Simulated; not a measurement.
**AlBH₂ (singlet): RKS PBE0, RPA-PBE over a scan of the distance B1–H3, cc-pVDZ**

How well do these functionals follow the top wave-function level for AlBH₂ (singlet) over a scan of the distance B1–H3?

Computed with an electronic-structure code, Gaussian basis. Level: cc-pVDZ, all electrons in the functionals, frozen cores in the correlation of double hybrids and RPA.

The runs, in order: RKS PBE0, RPA-PBE, at 0.987 Å; 1.107 Å; 1.206 Å; 1.350 Å; 1.463 Å; 1.700 Å; 1.926 Å; 2.230 Å; 2.688 Å; 3.255 Å; 4.124 Å.

12 further runs of the same task are left out: 7 that didn't finish, 5 set aside as unsound or not needed.

### Step 1. What is computed

The geometry derives from a PBE0/def2-TZVP stationary point (not a proven minimum). One bond is set to the value named and the two fragments are kept rigid.

4 atoms, charge 0, spin multiplicity 1.

Atoms are counted from 1 here; the program's logs count them from 0.

Bond lengths: B1–Al2 2.240 Å, B1–H3 1.206 Å, B1–H4 1.206 Å. Angles: Al2–B1–H3 123.6°, Al2–B1–H4 123.6°, H3–B1–H4 112.9°.

No dispersion term is added.

The geometry shown and the zero of energy belong to the point 1.206 Å. The yardstick, RCCSDT(Q), and other wave-function levels (R restricted, U unrestricted, valence and pair active spaces) come from earlier runs.

### Step 2. RKS PBE0, 0.987 Å

File in.yaml:

```yaml
crystal:
  periodic: [false, false, false]
  atoms:
    - {symbol: B, position_ang: [0.000000, 0.004620, 1.487850]}
    - {symbol: Al, position_ang: [0.000000, 0.004620, -0.752601]}
    - {symbol: H, position_ang: [0.000000, 0.827118, 2.033439]}
    - {symbol: H, position_ang: [0.000000, -1.000360, 2.154486]}
basis:
  gaussian: {orbitals: cc-pVDZ}
hamiltonian: {xc: {name: PBE0}}
```

The run is started by

```console
dft run in.yaml --threads 1 --pin off --events-out ev --progress --plain --max-ram 2393MiB
```

The program printed:

```text
Functional definition: PBE0
  name "PBE0"
  cite "Adamo & Barone, J. Chem. Phys. 110, 6158 (1999) doi:10.1063/1.478522"
  cite "Perdew, Burke & Ernzerhof, Phys. Rev. Lett. 77, 3865 (1996) doi:10.1103/PhysRevLett.77.3865"
  parent pbe
  parameter a = 0.25
  parameter kappa = 0.804
  parameter beta = 0.06672455060314922
  exchange = (1 - a)*pbe_x(kappa = kappa, mu = beta*pi^2/3) + a*exact_x
  correlation = pbe_c(beta = beta)
399 factors; integrals over basis functions are off by at most 1.1e-3 eV
mean field evaluation 1: about -7296.1607 eV, gradient 1.9e1 eV
mean field evaluation 2: about -7296.7199 eV, gradient 1.5e1 eV
mean field evaluation 4: about -7297.7758 eV, gradient 1.7e-1 eV
mean field evaluation 8: about -7297.7742 eV, gradient 1.1e-3 eV
mean field -7297.77422105 eV, -268.1882560145 hartree, gradient 1.8e-5 eV, S^2 0.000000; 0 other end points of the search recorded, 0 dependent functions left out
reference -7297.77424358 eV, -268.1882568427 hartree; 10, 10 occupied and 32, 32 virtual orbitals, 399 factors
Total energy: -7297.77424358 eV, -268.1882568427 hartree
```

Wall time 0.6 s (1 thread of Arm Neoverse V1, shared host).

### Step 3. RKS PBE0, 1.107 Å

File in.yaml:

```yaml
crystal:
  periodic: [false, false, false]
  atoms:
    - {symbol: B, position_ang: [0.000000, 0.002088, 1.486171]}
    - {symbol: Al, position_ang: [0.000000, 0.002088, -0.754280]}
    - {symbol: H, position_ang: [0.000000, 0.924585, 2.098093]}
    - {symbol: H, position_ang: [0.000000, -1.002892, 2.152807]}
basis:
  gaussian: {orbitals: cc-pVDZ}
hamiltonian: {xc: {name: PBE0}}
```

Launched as before.

The program printed:

```text
Functional definition: PBE0
  name "PBE0"
  cite "Adamo & Barone, J. Chem. Phys. 110, 6158 (1999) doi:10.1063/1.478522"
  cite "Perdew, Burke & Ernzerhof, Phys. Rev. Lett. 77, 3865 (1996) doi:10.1103/PhysRevLett.77.3865"
  parent pbe
  parameter a = 0.25
  parameter kappa = 0.804
  parameter beta = 0.06672455060314922
  exchange = (1 - a)*pbe_x(kappa = kappa, mu = beta*pi^2/3) + a*exact_x
  correlation = pbe_c(beta = beta)
400 factors; integrals over basis functions are off by at most 8.9e-4 eV
mean field evaluation 1: about -7297.1567 eV, gradient 1.7e1 eV
mean field evaluation 2: about -7297.6341 eV, gradient 1.4e1 eV
mean field evaluation 4: about -7298.5111 eV, gradient 1.6e-1 eV
mean field evaluation 8: about -7298.5090 eV, gradient 8.5e-4 eV
mean field -7298.50904861 eV, -268.2152604294 hartree, gradient 1.1e-5 eV, S^2 0.000000; 0 other end points of the search recorded, 0 dependent functions left out
reference -7298.50907105 eV, -268.2152612541 hartree; 10, 10 occupied and 32, 32 virtual orbitals, 400 factors
Total energy: -7298.50907105 eV, -268.2152612541 hartree
```

Run time: 0.6 s. Hardware: 1 thread of Arm Neoverse V1, shared host.

### Step 4. RKS PBE0, 1.206 Å

File in.yaml:

```yaml
crystal:
  periodic: [false, false, false]
  atoms:
    - {symbol: B, position_ang: [0.000000, 0.000000, 1.484785]}
    - {symbol: Al, position_ang: [0.000000, 0.000000, -0.755666]}
    - {symbol: H, position_ang: [0.000000, 1.004980, 2.151421]}
    - {symbol: H, position_ang: [0.000000, -1.004980, 2.151421]}
basis:
  gaussian: {orbitals: cc-pVDZ}
hamiltonian: {xc: {name: PBE0}}
```

The command is unchanged.

The program printed:

```text
Functional definition: PBE0
  name "PBE0"
  cite "Adamo & Barone, J. Chem. Phys. 110, 6158 (1999) doi:10.1063/1.478522"
  cite "Perdew, Burke & Ernzerhof, Phys. Rev. Lett. 77, 3865 (1996) doi:10.1103/PhysRevLett.77.3865"
  parent pbe
  parameter a = 0.25
  parameter kappa = 0.804
  parameter beta = 0.06672455060314922
  exchange = (1 - a)*pbe_x(kappa = kappa, mu = beta*pi^2/3) + a*exact_x
  correlation = pbe_c(beta = beta)
401 factors; integrals over basis functions are off by at most 9.1e-4 eV
mean field evaluation 1: about -7297.4820 eV, gradient 1.6e1 eV
mean field evaluation 2: about -7297.9029 eV, gradient 1.3e1 eV
mean field evaluation 4: about -7298.6766 eV, gradient 1.6e-1 eV
mean field evaluation 8: about -7298.6751 eV, gradient 1.9e-3 eV
mean field -7298.67510321 eV, -268.2213628232 hartree, gradient 1.6e-5 eV, S^2 0.000000; 0 other end points of the search recorded, 0 dependent functions left out
reference -7298.67512561 eV, -268.2213636465 hartree; 10, 10 occupied and 32, 32 virtual orbitals, 401 factors
Total energy: -7298.67512561 eV, -268.2213636465 hartree
```

Wall time 0.6 s (1 thread of Arm Neoverse V1, shared host).

### Step 5. RKS PBE0, 1.350 Å

File in.yaml:

```yaml
crystal:
  periodic: [false, false, false]
  atoms:
    - {symbol: B, position_ang: [0.000000, -0.003039, 1.482770]}
    - {symbol: Al, position_ang: [0.000000, -0.003039, -0.757681]}
    - {symbol: H, position_ang: [0.000000, 1.121957, 2.229016]}
    - {symbol: H, position_ang: [0.000000, -1.008019, 2.149406]}
basis:
  gaussian: {orbitals: cc-pVDZ}
hamiltonian: {xc: {name: PBE0}}
```

Same command.

The program printed:

```text
Functional definition: PBE0
  name "PBE0"
  cite "Adamo & Barone, J. Chem. Phys. 110, 6158 (1999) doi:10.1063/1.478522"
  cite "Perdew, Burke & Ernzerhof, Phys. Rev. Lett. 77, 3865 (1996) doi:10.1103/PhysRevLett.77.3865"
  parent pbe
  parameter a = 0.25
  parameter kappa = 0.804
  parameter beta = 0.06672455060314922
  exchange = (1 - a)*pbe_x(kappa = kappa, mu = beta*pi^2/3) + a*exact_x
  correlation = pbe_c(beta = beta)
400 factors; integrals over basis functions are off by at most 1.1e-3 eV
mean field evaluation 1: about -7297.5020 eV, gradient 1.5e1 eV
mean field evaluation 2: about -7297.8549 eV, gradient 1.2e1 eV
mean field evaluation 4: about -7298.5236 eV, gradient 1.7e-1 eV
mean field evaluation 8: about -7298.5218 eV, gradient 1.2e-3 eV
mean field -7298.52180764 eV, -268.2157293151 hartree, gradient 7.9e-5 eV, S^2 0.000000; 0 other end points of the search recorded, 0 dependent functions left out
reference -7298.52183009 eV, -268.2157301399 hartree; 10, 10 occupied and 32, 32 virtual orbitals, 400 factors
Total energy: -7298.52183009 eV, -268.2157301399 hartree
```

It took 0.6 s on 1 thread of Arm Neoverse V1, shared host.

From 1.206 Å: +0.153 eV.

### Step 6. RKS PBE0, 1.463 Å

File in.yaml:

```yaml
crystal:
  periodic: [false, false, false]
  atoms:
    - {symbol: B, position_ang: [0.000000, -0.005423, 1.481188]}
    - {symbol: Al, position_ang: [0.000000, -0.005423, -0.759263]}
    - {symbol: H, position_ang: [0.000000, 1.213739, 2.289898]}
    - {symbol: H, position_ang: [0.000000, -1.010403, 2.147824]}
basis:
  gaussian: {orbitals: cc-pVDZ}
hamiltonian: {xc: {name: PBE0}}
```

Launched as before.

The program printed:

```text
Functional definition: PBE0
  name "PBE0"
  cite "Adamo & Barone, J. Chem. Phys. 110, 6158 (1999) doi:10.1063/1.478522"
  cite "Perdew, Burke & Ernzerhof, Phys. Rev. Lett. 77, 3865 (1996) doi:10.1103/PhysRevLett.77.3865"
  parent pbe
  parameter a = 0.25
  parameter kappa = 0.804
  parameter beta = 0.06672455060314922
  exchange = (1 - a)*pbe_x(kappa = kappa, mu = beta*pi^2/3) + a*exact_x
  correlation = pbe_c(beta = beta)
401 factors; integrals over basis functions are off by at most 1.2e-3 eV
mean field evaluation 1: about -7297.3072 eV, gradient 1.4e1 eV
mean field evaluation 2: about -7297.6164 eV, gradient 1.2e1 eV
mean field evaluation 4: about -7298.2264 eV, gradient 1.9e-1 eV
mean field evaluation 8: about -7298.2247 eV, gradient 1.1e-3 eV
mean field -7298.22468696 eV, -268.2048103315 hartree, gradient 1.9e-5 eV, S^2 0.000000; 0 other end points of the search recorded, 0 dependent functions left out
reference -7298.22470949 eV, -268.2048111594 hartree; 10, 10 occupied and 32, 32 virtual orbitals, 401 factors
Total energy: -7298.22470949 eV, -268.2048111594 hartree
```

Run time: 0.6 s. Hardware: 1 thread of Arm Neoverse V1, shared host.

From 1.206 Å: +0.450 eV.

### Step 7. RKS PBE0, 1.700 Å

File in.yaml:

```yaml
crystal:
  periodic: [false, false, false]
  atoms:
    - {symbol: B, position_ang: [0.000000, -0.010424, 1.477871]}
    - {symbol: Al, position_ang: [0.000000, -0.010424, -0.762580]}
    - {symbol: H, position_ang: [0.000000, 1.406238, 2.417589]}
    - {symbol: H, position_ang: [0.000000, -1.015404, 2.144507]}
basis:
  gaussian: {orbitals: cc-pVDZ}
hamiltonian: {xc: {name: PBE0}}
```

The command is unchanged.

The program printed:

```text
Functional definition: PBE0
  name "PBE0"
  cite "Adamo & Barone, J. Chem. Phys. 110, 6158 (1999) doi:10.1063/1.478522"
  cite "Perdew, Burke & Ernzerhof, Phys. Rev. Lett. 77, 3865 (1996) doi:10.1103/PhysRevLett.77.3865"
  parent pbe
  parameter a = 0.25
  parameter kappa = 0.804
  parameter beta = 0.06672455060314922
  exchange = (1 - a)*pbe_x(kappa = kappa, mu = beta*pi^2/3) + a*exact_x
  correlation = pbe_c(beta = beta)
403 factors; integrals over basis functions are off by at most 1.0e-3 eV
mean field evaluation 1: about -7296.6481 eV, gradient 1.2e1 eV
mean field evaluation 2: about -7296.8960 eV, gradient 1.1e1 eV
mean field evaluation 4: about -7297.4153 eV, gradient 3.1e-1 eV
mean field evaluation 8: about -7297.4139 eV, gradient 1.5e-3 eV
mean field -7297.41392296 eV, -268.1750153041 hartree, gradient 3.2e-5 eV, S^2 0.000000; 0 other end points of the search recorded, 0 dependent functions left out
reference -7297.41394592 eV, -268.1750161479 hartree; 10, 10 occupied and 32, 32 virtual orbitals, 403 factors
Total energy: -7297.41394592 eV, -268.1750161479 hartree
```

It took 0.6 s on 1 thread of Arm Neoverse V1, shared host.

From 1.206 Å: +1.261 eV.

### Step 8. RKS PBE0, 1.926 Å

File in.yaml:

```yaml
crystal:
  periodic: [false, false, false]
  atoms:
    - {symbol: B, position_ang: [0.000000, -0.015192, 1.474708]}
    - {symbol: Al, position_ang: [0.000000, -0.015192, -0.765743]}
    - {symbol: H, position_ang: [0.000000, 1.589802, 2.539353]}
    - {symbol: H, position_ang: [0.000000, -1.020172, 2.141344]}
basis:
  gaussian: {orbitals: cc-pVDZ}
hamiltonian: {xc: {name: PBE0}}
```

Launched as before.

The program printed:

```text
Functional definition: PBE0
  name "PBE0"
  cite "Adamo & Barone, J. Chem. Phys. 110, 6158 (1999) doi:10.1063/1.478522"
  cite "Perdew, Burke & Ernzerhof, Phys. Rev. Lett. 77, 3865 (1996) doi:10.1103/PhysRevLett.77.3865"
  parent pbe
  parameter a = 0.25
  parameter kappa = 0.804
  parameter beta = 0.06672455060314922
  exchange = (1 - a)*pbe_x(kappa = kappa, mu = beta*pi^2/3) + a*exact_x
  correlation = pbe_c(beta = beta)
404 factors; integrals over basis functions are off by at most 1.2e-3 eV
mean field evaluation 1: about -7295.9289 eV, gradient 1.1e1 eV
mean field evaluation 2: about -7296.1823 eV, gradient 9.5e0 eV
mean field evaluation 4: about -7296.6176 eV, gradient 5.5e-1 eV
mean field evaluation 8: about -7296.6177 eV, gradient 3.1e-3 eV
mean field -7296.61770423 eV, -268.1457548054 hartree, gradient 1.7e-5 eV, S^2 0.000000; 0 other end points of the search recorded, 0 dependent functions left out
reference -7296.61772783 eV, -268.1457556726 hartree; 10, 10 occupied and 32, 32 virtual orbitals, 404 factors
Total energy: -7296.61772783 eV, -268.1457556726 hartree
```

Run time: 0.6 s. Hardware: 1 thread of Arm Neoverse V1, shared host.

From 1.206 Å: +2.057 eV.

### Step 9. RKS PBE0, 2.230 Å

File in.yaml:

```yaml
crystal:
  periodic: [false, false, false]
  atoms:
    - {symbol: B, position_ang: [0.000000, -0.021607, 1.470453]}
    - {symbol: Al, position_ang: [0.000000, -0.021607, -0.769998]}
    - {symbol: H, position_ang: [0.000000, 1.836720, 2.703142]}
    - {symbol: H, position_ang: [0.000000, -1.026587, 2.137089]}
basis:
  gaussian: {orbitals: cc-pVDZ}
hamiltonian: {xc: {name: PBE0}}
```

Launched as before.

The program printed:

```text
Functional definition: PBE0
  name "PBE0"
  cite "Adamo & Barone, J. Chem. Phys. 110, 6158 (1999) doi:10.1063/1.478522"
  cite "Perdew, Burke & Ernzerhof, Phys. Rev. Lett. 77, 3865 (1996) doi:10.1103/PhysRevLett.77.3865"
  parent pbe
  parameter a = 0.25
  parameter kappa = 0.804
  parameter beta = 0.06672455060314922
  exchange = (1 - a)*pbe_x(kappa = kappa, mu = beta*pi^2/3) + a*exact_x
  correlation = pbe_c(beta = beta)
402 factors; integrals over basis functions are off by at most 1.5e-3 eV
mean field evaluation 1: about -7294.9178 eV, gradient 1.1e1 eV
mean field evaluation 2: about -7295.1876 eV, gradient 8.8e0 eV
mean field evaluation 4: about -7295.6731 eV, gradient 5.3e-1 eV
mean field evaluation 8: about -7295.6734 eV, gradient 6.3e-3 eV
mean field -7295.67335377 eV, -268.1110505659 hartree, gradient 2.5e-5 eV, S^2 0.000000; 0 other end points of the search recorded, 0 dependent functions left out
reference -7295.67337836 eV, -268.1110514697 hartree; 10, 10 occupied and 32, 32 virtual orbitals, 402 factors
Total energy: -7295.67337836 eV, -268.1110514697 hartree
```

Run time: 0.6 s. Hardware: 1 thread of Arm Neoverse V1, shared host.

From 1.206 Å: +3.002 eV.

### Step 10. RKS PBE0, 2.688 Å

File in.yaml:

```yaml
crystal:
  periodic: [false, false, false]
  atoms:
    - {symbol: B, position_ang: [0.000000, -0.031270, 1.464043]}
    - {symbol: Al, position_ang: [0.000000, -0.031270, -0.776408]}
    - {symbol: H, position_ang: [0.000000, 2.208722, 2.949903]}
    - {symbol: H, position_ang: [0.000000, -1.036250, 2.130679]}
basis:
  gaussian: {orbitals: cc-pVDZ}
hamiltonian: {xc: {name: PBE0}}
```

Same command.

The program printed:

```text
Functional definition: PBE0
  name "PBE0"
  cite "Adamo & Barone, J. Chem. Phys. 110, 6158 (1999) doi:10.1063/1.478522"
  cite "Perdew, Burke & Ernzerhof, Phys. Rev. Lett. 77, 3865 (1996) doi:10.1103/PhysRevLett.77.3865"
  parent pbe
  parameter a = 0.25
  parameter kappa = 0.804
  parameter beta = 0.06672455060314922
  exchange = (1 - a)*pbe_x(kappa = kappa, mu = beta*pi^2/3) + a*exact_x
  correlation = pbe_c(beta = beta)
401 factors; integrals over basis functions are off by at most 6.3e-4 eV
mean field evaluation 1: about -7292.9364 eV, gradient 1.4e1 eV
mean field evaluation 2: about -7284.5468 eV, gradient 3.0e1 eV
mean field evaluation 4: about -7294.5298 eV, gradient 3.3e0 eV
mean field evaluation 8: about -7294.5962 eV, gradient 1.1e-1 eV
mean field -7294.59630936 eV, -268.0714699140 hartree, gradient 5.7e-5 eV, S^2 0.000000; 0 other end points of the search recorded, 0 dependent functions left out
reference -7294.59633503 eV, -268.0714708573 hartree; 10, 10 occupied and 32, 32 virtual orbitals, 401 factors
Total energy: -7294.59633503 eV, -268.0714708573 hartree
```

It took 0.61 s on 1 thread of Arm Neoverse V1, shared host.

From 1.206 Å: +4.079 eV.

### Step 11. RKS PBE0, 3.255 Å

File in.yaml:

```yaml
crystal:
  periodic: [false, false, false]
  atoms:
    - {symbol: B, position_ang: [0.000000, -0.043234, 1.456107]}
    - {symbol: Al, position_ang: [0.000000, -0.043234, -0.784344]}
    - {symbol: H, position_ang: [0.000000, 2.669257, 3.255390]}
    - {symbol: H, position_ang: [0.000000, -1.048214, 2.122743]}
basis:
  gaussian: {orbitals: cc-pVDZ}
hamiltonian: {xc: {name: PBE0}}
```

The command is unchanged.

The program printed:

```text
Functional definition: PBE0
  name "PBE0"
  cite "Adamo & Barone, J. Chem. Phys. 110, 6158 (1999) doi:10.1063/1.478522"
  cite "Perdew, Burke & Ernzerhof, Phys. Rev. Lett. 77, 3865 (1996) doi:10.1103/PhysRevLett.77.3865"
  parent pbe
  parameter a = 0.25
  parameter kappa = 0.804
  parameter beta = 0.06672455060314922
  exchange = (1 - a)*pbe_x(kappa = kappa, mu = beta*pi^2/3) + a*exact_x
  correlation = pbe_c(beta = beta)
401 factors; integrals over basis functions are off by at most 6.4e-4 eV
mean field evaluation 1: about -7290.0221 eV, gradient 1.8e1 eV
mean field evaluation 2: about -7276.1594 eV, gradient 3.4e1 eV
mean field evaluation 4: about -7291.3445 eV, gradient 1.5e1 eV
mean field evaluation 8: about -7293.3830 eV, gradient 6.7e0 eV
mean field evaluation 16: about -7293.7382 eV, gradient 5.3e-5 eV
mean field -7293.73818887 eV, -268.0399345678 hartree, gradient 6.0e-5 eV, S^2 0.000000; 1 other end points of the search recorded, 0 dependent functions left out
reference -7293.73821585 eV, -268.0399355593 hartree; 10, 10 occupied and 32, 32 virtual orbitals, 401 factors
Total energy: -7293.73821585 eV, -268.0399355593 hartree
```

Run time: 0.75 s. Hardware: 1 thread of Arm Neoverse V1, shared host.

From 1.206 Å: +4.937 eV.

### Step 12. RKS PBE0, 4.124 Å

File in.yaml:

```yaml
crystal:
  periodic: [false, false, false]
  atoms:
    - {symbol: B, position_ang: [0.000000, -0.061569, 1.443944]}
    - {symbol: Al, position_ang: [0.000000, -0.061569, -0.796507]}
    - {symbol: H, position_ang: [0.000000, 3.375085, 3.723589]}
    - {symbol: H, position_ang: [0.000000, -1.066549, 2.110580]}
basis:
  gaussian: {orbitals: cc-pVDZ}
hamiltonian: {xc: {name: PBE0}}
```

The command is unchanged.

The program printed:

```text
Functional definition: PBE0
  name "PBE0"
  cite "Adamo & Barone, J. Chem. Phys. 110, 6158 (1999) doi:10.1063/1.478522"
  cite "Perdew, Burke & Ernzerhof, Phys. Rev. Lett. 77, 3865 (1996) doi:10.1103/PhysRevLett.77.3865"
  parent pbe
  parameter a = 0.25
  parameter kappa = 0.804
  parameter beta = 0.06672455060314922
  exchange = (1 - a)*pbe_x(kappa = kappa, mu = beta*pi^2/3) + a*exact_x
  correlation = pbe_c(beta = beta)
402 factors; integrals over basis functions are off by at most 6.4e-4 eV
mean field evaluation 1: about -7287.9003 eV, gradient 1.8e1 eV
mean field evaluation 2: about -7276.5637 eV, gradient 3.3e1 eV
mean field evaluation 4: about -7288.5569 eV, gradient 1.7e1 eV
mean field evaluation 8: about -7288.6647 eV, gradient 1.5e1 eV
mean field evaluation 16: about -7293.0471 eV, gradient 3.0e-5 eV
mean field -7293.04710945 eV, -268.0145378675 hartree, gradient 9.2e-6 eV, S^2 0.000000; 1 other end points of the search recorded, 0 dependent functions left out
reference -7293.04713737 eV, -268.0145388934 hartree; 10, 10 occupied and 32, 32 virtual orbitals, 402 factors
Total energy: -7293.04713737 eV, -268.0145388934 hartree
```

Run time: 0.87 s. Hardware: 1 thread of Arm Neoverse V1, shared host.

From 1.206 Å: +5.628 eV.

### Step 13. RPA-PBE, 0.987 Å

File in.yaml:

```yaml
crystal:
  periodic: [false, false, false]
  atoms:
    - {symbol: B, position_ang: [0.000000, 0.004620, 1.487850]}
    - {symbol: Al, position_ang: [0.000000, 0.004620, -0.752601]}
    - {symbol: H, position_ang: [0.000000, 0.827118, 2.033439]}
    - {symbol: H, position_ang: [0.000000, -1.000360, 2.154486]}
basis:
  gaussian: {orbitals: cc-pVDZ}
magnetization: {spin_polarized: true, initial_magnetization: 0}
hamiltonian: {xc: {name: PBE}}
correlation: {method: rpa, electrons: outside_noble_gas}
```

Same command.

The program printed, cut to the lines that bear on the results:

```text
Functional definition: PBE
  name "PBE"
  cite "Perdew, Burke & Ernzerhof, Phys. Rev. Lett. 77, 3865 (1996) doi:10.1103/PhysRevLett.77.3865"
  parent pbe
[...]
399 factors; integrals over basis functions are off by at most 1.1e-3 eV
[...]
mean field -7296.89028687 eV, -268.1557720326 hartree, gradient 5.5e-6 eV, S^2 0.549991; 14 other end points of the search recorded, 0 dependent functions left out
6 core orbitals not correlated: weight in the atoms' cores, before any rotation towards them, 1.000 or more for the frozen orbitals, at most 0.000 for the correlated occupied ones
reference -7282.88087376 eV, -267.6409355968 hartree; 4, 4 occupied and 32, 32 virtual orbitals, 399 factors
Total energy: -7290.03501383 eV, -267.9038453949 hartree
```

It took 8 s on 1 thread of Arm Neoverse V1, shared host.

From the report: ⟨S²⟩ of the determinant 0.550 (pure singlet: 0.00). The determinant is far from a pure spin state, so its energy mixes those of several spin states (harmless only where they are near-degenerate, as at dissociation).

### Step 14. RPA-PBE, 1.107 Å

File in.yaml:

```yaml
crystal:
  periodic: [false, false, false]
  atoms:
    - {symbol: B, position_ang: [0.000000, 0.002088, 1.486171]}
    - {symbol: Al, position_ang: [0.000000, 0.002088, -0.754280]}
    - {symbol: H, position_ang: [0.000000, 0.924585, 2.098093]}
    - {symbol: H, position_ang: [0.000000, -1.002892, 2.152807]}
basis:
  gaussian: {orbitals: cc-pVDZ}
magnetization: {spin_polarized: true, initial_magnetization: 0}
hamiltonian: {xc: {name: PBE}}
correlation: {method: rpa, electrons: outside_noble_gas}
```

Same command.

The program printed, cut to the lines that bear on the results:

```text
Functional definition: PBE
  name "PBE"
  cite "Perdew, Burke & Ernzerhof, Phys. Rev. Lett. 77, 3865 (1996) doi:10.1103/PhysRevLett.77.3865"
  parent pbe
[...]
400 factors; integrals over basis functions are off by at most 8.9e-4 eV
[...]
mean field -7297.63403853 eV, -268.1831044019 hartree, gradient 4.0e-6 eV, S^2 0.537563; 14 other end points of the search recorded, 0 dependent functions left out
6 core orbitals not correlated: weight in the atoms' cores, before any rotation towards them, 1.000 or more for the frozen orbitals, at most 0.000 for the correlated occupied ones
reference -7283.60099450 eV, -267.6673995458 hartree; 4, 4 occupied and 32, 32 virtual orbitals, 400 factors
Total energy: -7290.80645126 eV, -267.9321951978 hartree
```

It took 8 s on 1 thread of Arm Neoverse V1, shared host.

From the report: ⟨S²⟩ of the determinant 0.538 (pure singlet: 0.00). The determinant is far from a pure spin state, so its energy mixes those of several spin states (harmless only where they are near-degenerate, as at dissociation).

(Part 1 of 2 ends here.)
